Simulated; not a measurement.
**Ladder of methods for the band gap of wurtzite BeO**

Reference value: 11.29 eV (measured, zero-point renormalisation of 699 meV (computed, non-adiabatic AHC, without the lattice-expansion part) added back here; inputs from Miglio et al. (2020), arXiv:2011.12765).

Question: Which of these levels comes closest to the reference?
(A) LDA
(B) G0W0@HSE06
(C) rVV10
(D) r²SCAN0

Answer: B, G0W0@HSE06

| level (code) | value (eV) | cell (Å³/atom) | error (eV) |
|---|---|---|---|
| LDA | 7.54 (direct) | 6.90 | -3.75 |
| rVV10 | 7.45 | 7.04 | -3.84 |
| r²SCAN0 | 10.79 (direct) | 6.90 | -0.50 |
| G0W0@HSE06 | 11.47 ± 0.007 (direct) | 6.90 | +0.18 |

Closest of the ranked levels: G0W0@HSE06 (+0.18 eV). Farthest off among them: rVV10 (-3.84 eV). Of the ranked levels only G0W0@HSE06 lands within 0.3 eV.

Density-functional gaps are differences of (generalised) Kohn–Sham levels of a static lattice; semilocal ones lie below quasiparticle gaps as a rule. Measured gaps hold zero-point and thermal shifts unless a correction is named.  A ± on a computed value is a rough bar: the spread of its extrapolation, a floor set from checks against published values, or a statistical error. rVV10: the gap is read on the k mesh or supercell of the run alone and can be too large. G0W0@HSE06: GW on a hybrid start was not checked against another program. Values are at the measured cell; rVV10 at the level's own equilibrium cell. Cutoffs and k meshes differ between the levels. The program's density-functional and Hartree–Fock values are scalar-relativistic unless marked +SOC, with PAW data made under PBE.

Differences are worked out from the printed values.
